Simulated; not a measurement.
# AlB− (quartet): one geometry, many settings at distance B1–Al2 = 2.064 Å

Aim: run AlB− (quartet) at one geometry under a spread of methods and options, and see what each costs and gives.

The runs use an electronic-structure code, Gaussian basis; the settings change from run to run.

20 further runs of the same task are left out: 2 for a mislabelled method, 16 that didn't finish, 2 set aside as unsound or not needed.

## 1. The system

The geometry derives from a PBE0/def2-TZVPD stationary point (not a proven minimum). One bond is set to the value named and the two fragments are kept rigid.

2 atoms, charge -1, spin multiplicity 4.

Atoms are counted from 1 here; the program's logs count them from 0.

Bond lengths: B1–Al2 2.064 Å.

## 2. CCSD(T)/aug-cc-pVDZ

The input, in.yaml:

```yaml
crystal:
  periodic: [false, false, false]
  atoms:
    - {symbol: B, position_ang: [0.000000, 0.000000, 0.000000]}
    - {symbol: Al, position_ang: [0.000000, 0.000000, 2.064300]}
basis:
  gaussian: {orbitals: aug-cc-pVDZ}
total_charge: -1
magnetization: {spin_polarized: true, initial_magnetization: 3}
hamiltonian: {xc: {name: PBE0}}
correlation: {method: ccsd_t, electrons: all, diis_vectors: 4}
```

Started as:

```
> dft run in.yaml --threads 1 --pin off --events-out ev --progress --plain --max-ram 2393MiB
```

What it wrote, cut to the lines that bear on the results:

```text
Functional definition: PBE0
  name "PBE0"
  cite "Adamo & Barone, J. Chem. Phys. 110, 6158 (1999) doi:10.1063/1.478522"
  cite "Perdew, Burke & Ernzerhof, Phys. Rev. Lett. 77, 3865 (1996) doi:10.1103/PhysRevLett.77.3865"
  parent pbe
[...]
503 factors; integrals over basis functions are off by at most 6.3e-4 eV
[...]
mean field -7265.49441824 eV, -267.0019951412 hartree, gradient 3.3e-6 eV, S^2 3.754245; 2 other end points of the search recorded, 0 dependent functions left out
reference -7251.17026789 eV, -266.4755923252 hartree; 11, 8 occupied and 39, 42 virtual orbitals, 503 factors
second order -3.49018717 eV of doubles, -0.14131399 eV of singles
cycle   1  -3.97964706 eV  change   -3.5e-1 eV  update   8.0e-2
[...]
cycle  12  -4.19507191 eV  change   -7.9e-6 eV  update   2.2e-5
perturbative correction -0.25353559 eV, -0.0093172612 hartree
Total energy: -7255.61887539 eV, -266.6390756355 hartree
```

Wall time 4 s (1 thread of Arm Neoverse V1, shared host).

From the report: ⟨S²⟩ of the determinant 3.754 (pure quartet: 3.75); correlation -4.4486 eV; T1 0.008; largest double amplitude 0.06. The orbitals are Kohn-Sham ones, so correlation energy and T1 don't compare with those on Hartree-Fock orbitals.

## 3. CASCI(3,5)/STO-3G

The input, in.yaml:

```yaml
crystal:
  periodic: [false, false, false]
  atoms:
    - {symbol: B, position_ang: [0.000000, 0.000000, 0.000000]}
    - {symbol: Al, position_ang: [0.000000, 0.000000, 2.064300]}
basis:
  gaussian: {orbitals: STO-3G}
total_charge: -1
magnetization: {spin_polarized: false, initial_magnetization: 3}
correlation: {active_space: {window: {electrons: 3, orbitals: 5}, fixed_orbitals: true}}
```

Launched as before.

What it wrote:

```text
Functional definition: HF
  name "HF"
  cite "Fock, Z. Phys. 61, 126 (1930) doi:10.1007/BF01340294"
  parent pbe
  exchange = exact_x
  correlation = 0
155 factors; integrals over basis functions are off by at most 4.0e-5 eV
mean field evaluation 1: about -7151.5245 eV, gradient 8.7e0 eV
mean field evaluation 2: about -7151.5338 eV, gradient 8.7e0 eV
mean field evaluation 4: about -7152.4027 eV, gradient 2.4e0 eV
mean field evaluation 8: about -7152.8672 eV, gradient 1.8e0 eV
mean field evaluation 16: about -7152.9318 eV, gradient 1.8e-6 eV
mean field -7152.93181565 eV, -262.8653957938 hartree, gradient 1.8e-6 eV, S^2 3.750000; 0 other end points of the search recorded, 0 dependent functions left out
reference -7152.93181565 eV, -262.8653957938 hartree; 11, 8 occupied and 3, 6 virtual orbitals, 155 factors
state -7153.10814546 eV, -262.8718757949 hartree
Total energy: -7153.10814546 eV, -262.8718757949 hartree
```

It took 0.06 s on 1 thread of Arm Neoverse V1, shared host.

From the report: 4 determinants; active occupations 1.00, 0.99, 0.99, 0.01, 0.01.

## 4. MP2 on ROHF/6-31++G**

The input, in.yaml:

```yaml
crystal:
  periodic: [false, false, false]
  atoms:
    - {symbol: B, position_ang: [0.000000, 0.000000, 0.000000]}
    - {symbol: Al, position_ang: [0.000000, 0.000000, 2.064300]}
basis:
  gaussian: {orbitals: "6-31++G**"}
total_charge: -1
magnetization: {spin_polarized: false, initial_magnetization: 3}
correlation: {method: mp2, electrons: valence}
output: {forces: true}
```

The command is unchanged.

What it wrote, cut to the lines that bear on the results:

```text
Functional definition: HF
  name "HF"
  cite "Fock, Z. Phys. 61, 126 (1930) doi:10.1007/BF01340294"
  parent pbe
[...]
344 factors; integrals over basis functions are off by at most 1.4e-3 eV
[...]
mean field -7250.87436432 eV, -266.4647180695 hartree, gradient 2.0e-6 eV, S^2 3.750000; 12 other end points of the search recorded, 0 dependent functions left out
[...]
6 core orbitals not correlated: weight in the atoms' cores, before any rotation towards them, 1.000 or more for the frozen orbitals, at most 0.000 for the correlated occupied ones
reference -7250.87436432 eV, -266.4647180695 hartree; 5, 2 occupied and 31, 34 virtual orbitals, 344 factors
second order -2.69646424 eV of doubles, -0.02206673 eV of singles
[...]
Total energy: -7253.59289529 eV, -266.5646222402 hartree
Atom 0 at     0.000000     0.000000     0.000000 Å, force    -0.000000     0.000000    -0.125325 eV/Å
Atom 1 at     0.000000     0.000000     2.064300 Å, force     0.000000    -0.000000     0.125325 eV/Å
Dipole moment:     0.000000    -0.000000     0.383618 e Å
```

Run time: 1.1 s. Hardware: 1 thread of Arm Neoverse V1, shared host.

## 5. CCSDT/6-31G*

The input, in.yaml:

```yaml
crystal:
  periodic: [false, false, false]
  atoms:
    - {symbol: B, position_ang: [0.000000, 0.000000, 0.000000]}
    - {symbol: Al, position_ang: [0.000000, 0.000000, 2.064300]}
basis:
  gaussian: {orbitals: "6-31G*", point_charges: [{charge: -0.50, position_ang: [3.794, -0.797, -0.446]}]}
total_charge: -1
magnetization: {spin_polarized: true, initial_magnetization: 3}
hamiltonian: {xc: {name: r2SCAN}}
correlation: {method: ccsdt, electrons: outside_noble_gas}
accuracy: high
```

Same command.

What it wrote, cut to the lines that bear on the results:

```text
Functional definition: r2SCAN
  name "r2SCAN"
  cite "Furness, Kaplan, Ning, Perdew & Sun, J. Phys. Chem. Lett. 11, 8208 (2020) doi:10.1021/acs.jpclett.0c02405"
  cite "Furness, Kaplan, Ning, Perdew & Sun, J. Phys. Chem. Lett. 11, 9248 (2020) doi:10.1021/acs.jpclett.0c03077"
  parent r2scan
[...]
586 factors; integrals over basis functions are off by at most 3.9e-9 eV
[...]
mean field -7266.00701753 eV, -267.0208328177 hartree, gradient 1.4e-8 eV, S^2 3.754894; 2 other end points of the search recorded, 0 dependent functions left out
6 core orbitals not correlated: weight in the atoms' cores, before any rotation towards them, 1.000 or more for the frozen orbitals, at most 0.000 for the correlated occupied ones
reference -7248.67520411 eV, -266.3839004226 hartree; 5, 2 occupied and 23, 26 virtual orbitals, 586 factors
second order -2.95706748 eV of doubles, -0.10313388 eV of singles
cycle   1  -3.36246685 eV  change   -3.0e-1 eV  update   9.3e-2
[...]
cycle  33  -3.83210273 eV  change  -3.7e-10 eV  update  4.5e-10
Total energy: -7252.50730684 eV, -266.5247276003 hartree
```

It took 11 s on 1 thread of Arm Neoverse V1, shared host.

From the report: ⟨S²⟩ of the determinant 3.755 (pure quartet: 3.75); correlation -3.8321 eV; T1 0.016; largest double amplitude 0.11. The orbitals are Kohn-Sham ones, so correlation energy and T1 don't compare with those on Hartree-Fock orbitals.

## 6. MP2 on ROHF/aug-cc-pVDZ

The input, in.yaml:

```yaml
crystal:
  periodic: [false, false, false]
  atoms:
    - {symbol: B, position_ang: [0.000000, 0.000000, 0.000000]}
    - {symbol: Al, position_ang: [0.000000, 0.000000, 2.064300]}
basis:
  gaussian: {orbitals: aug-cc-pVDZ}
total_charge: -1
magnetization: {spin_polarized: false, initial_magnetization: 3}
correlation: {method: mp2, electrons: all}
scf: {lower_state_search: off}
```

The command is unchanged.

What it wrote, cut to the lines that bear on the results:

```text
Functional definition: HF
  name "HF"
  cite "Fock, Z. Phys. 61, 126 (1930) doi:10.1007/BF01340294"
  parent pbe
[...]
503 factors; integrals over basis functions are off by at most 6.3e-4 eV
[...]
mean field -7251.39802087 eV, -266.4839620929 hartree, gradient 2.6e-6 eV, S^2 3.750000; 0 other end points of the search recorded, 0 dependent functions left out
reference -7251.39802087 eV, -266.4839620929 hartree; 11, 8 occupied and 39, 42 virtual orbitals, 503 factors
second order -3.14016510 eV of doubles, -0.02258058 eV of singles
Total energy: -7254.56076655 eV, -266.6001908527 hartree
Checks for a lower state left out: stability, starts, cluster_reference, orbital_swaps, neighbouring_geometries, increment
```

Run time: 0.33 s. Hardware: 1 thread of Arm Neoverse V1, shared host.

## 7. CCSD/6-31++G**

The input, in.yaml:

```yaml
crystal:
  periodic: [false, false, false]
  atoms:
    - {symbol: B, position_ang: [0.000000, 0.000000, 0.000000]}
    - {symbol: Al, position_ang: [0.000000, 0.000000, 2.064300]}
basis:
  gaussian: {orbitals: "6-31++G**"}
total_charge: -1
magnetization: {spin_polarized: true, initial_magnetization: 3}
hamiltonian: {xc: {name: r2SCAN}}
correlation: {method: ccsd, electrons: valence}
```

Same command.

What it wrote, cut to the lines that bear on the results:

```text
Functional definition: r2SCAN
  name "r2SCAN"
  cite "Furness, Kaplan, Ning, Perdew & Sun, J. Phys. Chem. Lett. 11, 8208 (2020) doi:10.1021/acs.jpclett.0c02405"
  cite "Furness, Kaplan, Ning, Perdew & Sun, J. Phys. Chem. Lett. 11, 9248 (2020) doi:10.1021/acs.jpclett.0c03077"
  parent r2scan
[...]
344 factors; integrals over basis functions are off by at most 1.4e-3 eV
[...]
mean field -7267.92664178 eV, -267.0913777080 hartree, gradient 5.9e-6 eV, S^2 3.757583; 2 other end points of the search recorded, 0 dependent functions left out
6 core orbitals not correlated: weight in the atoms' cores, before any rotation towards them, 1.000 or more for the frozen orbitals, at most 0.000 for the correlated occupied ones
reference -7250.62361764 eV, -266.4555032990 hartree; 5, 2 occupied and 31, 34 virtual orbitals, 344 factors
second order -3.06988277 eV of doubles, -0.11165244 eV of singles
cycle   1  -3.46459140 eV  change   -2.8e-1 eV  update   8.0e-2
[...]
cycle  13  -3.68459541 eV  change   -2.0e-7 eV  update   4.0e-6
Total energy: -7254.30821305 eV, -266.5909096828 hartree
```

Wall time 3.1 s (1 thread of Arm Neoverse V1, shared host).

From the report: ⟨S²⟩ of the determinant 3.758 (pure quartet: 3.75); correlation -3.6846 eV; T1 0.016; largest double amplitude 0.05. The orbitals are Kohn-Sham ones, so correlation energy and T1 don't compare with those on Hartree-Fock orbitals.

## 8. HF/aug-cc-pVDZ

The input, in.yaml:

```yaml
crystal:
  periodic: [false, false, false]
  atoms:
    - {symbol: B, position_ang: [0.000000, 0.000000, 0.000000]}
    - {symbol: Al, position_ang: [0.000000, 0.000000, 2.064300]}
basis:
  gaussian: {orbitals: aug-cc-pVDZ}
total_charge: -1
magnetization: {spin_polarized: false, initial_magnetization: 3}
hamiltonian: {xc: hf}
accuracy: high
output: {orbitals: {seedname: orbitals}}
```

The command is unchanged.

What it wrote, cut to the lines that bear on the results:

```text
Functional definition: HF
  name "HF"
  cite "Fock, Z. Phys. 61, 126 (1930) doi:10.1007/BF01340294"
  parent pbe
[...]
877 factors; integrals over basis functions are off by at most 2.9e-9 eV
[...]
mean field -7251.39803152 eV, -266.4839624843 hartree, gradient 3.5e-8 eV, S^2 3.750000; 1 other end points of the search recorded, 0 dependent functions left out
reference -7251.39803152 eV, -266.4839624843 hartree; 11, 8 occupied and 39, 42 virtual orbitals, 877 factors
Total energy: -7251.39803152 eV, -266.4839624843 hartree
```

It took 1.4 s on 1 thread of Arm Neoverse V1, shared host.

## 9. NEVPT2(5,7)/6-31G

The input, in.yaml:

```yaml
crystal:
  periodic: [false, false, false]
  atoms:
    - {symbol: B, position_ang: [0.000000, 0.000000, 0.000000]}
    - {symbol: Al, position_ang: [0.000000, 0.000000, 2.064300]}
basis:
  gaussian: {orbitals: 6-31G}
total_charge: -1
magnetization: {spin_polarized: false, initial_magnetization: 3}
correlation: {method: sc_nevpt2, electrons: valence, active_space: {window: {electrons: 5, orbitals: 7}, states: [{multiplicity: 4, weights: [1, 0.5, 1, 1]}], root: 0}}
scf: {lower_state_search: light}
```

Launched as before.

What it wrote, cut to the lines that bear on the results:

```text
Functional definition: HF
  name "HF"
  cite "Fock, Z. Phys. 61, 126 (1930) doi:10.1007/BF01340294"
  parent pbe
[...]
449 factors; integrals over basis functions are off by at most 1.5e-7 eV
[...]
mean field -7250.12855564 eV, -266.4373101061 hartree, gradient 1.3e-6 eV, S^2 3.750000; 9 other end points of the search recorded, 0 dependent functions left out
reference -7250.12855564 eV, -266.4373101061 hartree; 11, 8 occupied and 11, 14 virtual orbitals, 449 factors
state -7251.09361760 eV, -266.4727754789 hartree
state -7249.44228100 eV, -266.4120899783 hartree
state -7249.44228100 eV, -266.4120899783 hartree
state -7248.75981667 eV, -266.3870098768 hartree
state -7251.09361760 eV, -266.4727754789 hartree; corrected -7252.15160242 eV, -266.5116557039 hartree
state -7249.44228100 eV, -266.4120899783 hartree; corrected -7250.53489269 eV, -266.4522427171 hartree
state -7249.44228100 eV, -266.4120899783 hartree; corrected -7250.53489269 eV, -266.4522427171 hartree
state -7248.75981667 eV, -266.3870098768 hartree; corrected -7249.87035754 eV, -266.4278215008 hartree
an earlier search ended where averaged states of different weights were degenerate, so these states were given the mean of their weights and the orbitals were optimised with it
Total energy: -7252.15160242 eV, -266.5116557039 hartree
```

Run time: 1.6 s. Hardware: 1 thread of Arm Neoverse V1, shared host.

From the report: 68 determinants; active occupations (of the averaged states) 1.43, 1.08, 1.06, 1.06, 0.18, 0.18, 0.01.

## 10. CCSDT on ROHF/6-31G*

The input, in.yaml:

```yaml
crystal:
  periodic: [false, false, false]
  atoms:
    - {symbol: B, position_ang: [0.000000, 0.000000, 0.000000]}
    - {symbol: Al, position_ang: [0.000000, 0.000000, 2.064300]}
basis:
  gaussian: {orbitals: "6-31G*"}
total_charge: -1
magnetization: {spin_polarized: false, initial_magnetization: 3}
correlation: {method: ccsdt, electrons: outside_noble_gas}
scf: {lower_state_search: light}
output: {forces: true}
```

Launched as before.

What it wrote, cut to the lines that bear on the results:

```text
Functional definition: HF
  name "HF"
  cite "Fock, Z. Phys. 61, 126 (1930) doi:10.1007/BF01340294"
  parent pbe
[...]
539 factors; integrals over basis functions are off by at most 1.2e-7 eV
[...]
mean field -7250.45507882 eV, -266.4493096116 hartree, gradient 2.5e-6 eV, S^2 3.750000; 12 other end points of the search recorded, 0 dependent functions left out
[...]
determinant -7250.45507882 eV, -266.4493096116 hartree, with singles and doubles -7253.89253468 eV, -266.5756337845 hartree
determinant -7248.33948294 eV, -266.3715628973 hartree, with singles and doubles -7251.41859809 eV, -266.4847182916 hartree
determinant -7248.11537921 eV, -266.3633272371 hartree, with singles and doubles -7251.77535516 eV, -266.4978288721 hartree
determinant -7247.89803982 eV, -266.3553401616 hartree, with singles and doubles -7251.57691673 eV, -266.4905363946 hartree
determinant -7247.13141269 eV, -266.3271671343 hartree, with singles and doubles -7250.95302990 eV, -266.4676089762 hartree
6 core orbitals not correlated: weight in the atoms' cores, before any rotation towards them, 1.000 or more for the frozen orbitals, at most 0.000 for the correlated occupied ones
reference -7250.45507882 eV, -266.4493096116 hartree; 5, 2 occupied and 23, 26 virtual orbitals, 539 factors
second order -2.65286410 eV of doubles, -0.01839068 eV of singles
cycle   1  -3.12178209 eV  change   -4.5e-1 eV  update   9.4e-2
[...]
cycle  19  -3.67669734 eV  change   -2.9e-7 eV  update   3.7e-7
[...]
Total energy: -7254.13177616 eV, -266.5844257466 hartree
Atom 0 at     0.000000     0.000000     0.000000 Å, force    -0.000000     0.000000    -0.094431 eV/Å
Atom 1 at     0.000000     0.000000     2.064300 Å, force    -0.000000    -0.000000     0.094431 eV/Å
Dipole moment:    -0.000000     0.000000     0.063242 e Å
```

Wall time 15 s (1 thread of Arm Neoverse V1, shared host).

From the report: correlation -3.6767 eV; T1 0.064; largest double amplitude 0.12.

## 11. The runs in one table

| level | correlated | functions | energy (eV) | time |
| --- | --- | --- | --- | --- |
| CCSD(T)/aug-cc-pVDZ (on PBE0 orbitals) | all | 50 | -7255.6189 | 4 s |
| CASCI(3,5)/STO-3G |  | 14 | -7153.1081 | 0.06 s |
| MP2 on ROHF/6-31++G** | valence | 42 | -7253.5929 | 1.1 s |
| CCSDT/6-31G* (beside a point charge, on r2SCAN orbitals) | outside noble gas | 34 | -7252.5073 | 11 s |
| MP2 on ROHF/aug-cc-pVDZ | all | 50 | -7254.5608 | 0.33 s |
| CCSD/6-31++G** (on r2SCAN orbitals) | valence | 42 | -7254.3082 | 3.1 s |
| HF/aug-cc-pVDZ |  | 50 | -7251.3980 | 1.4 s |
| NEVPT2(5,7)/6-31G (lowest root of an average) | valence | 22 | -7252.1516 | 1.6 s |
| CCSDT on ROHF/6-31G* | outside noble gas | 34 | -7254.1318 | 15 s |

## 12. What came out

| quantity | value |
| --- | --- |
| runs | 9 |
| quickest | CASCI(3,5)/STO-3G, 0.06 s |
| slowest | CCSDT on ROHF/6-31G*, 15 s |

Total energies in different bases, with other cores or another treatment of relativity can't be set against each other. CCSDT on ROHF/6-31G* took 242 times as long as CASCI(3,5)/STO-3G; the jobs differ in more than the method.
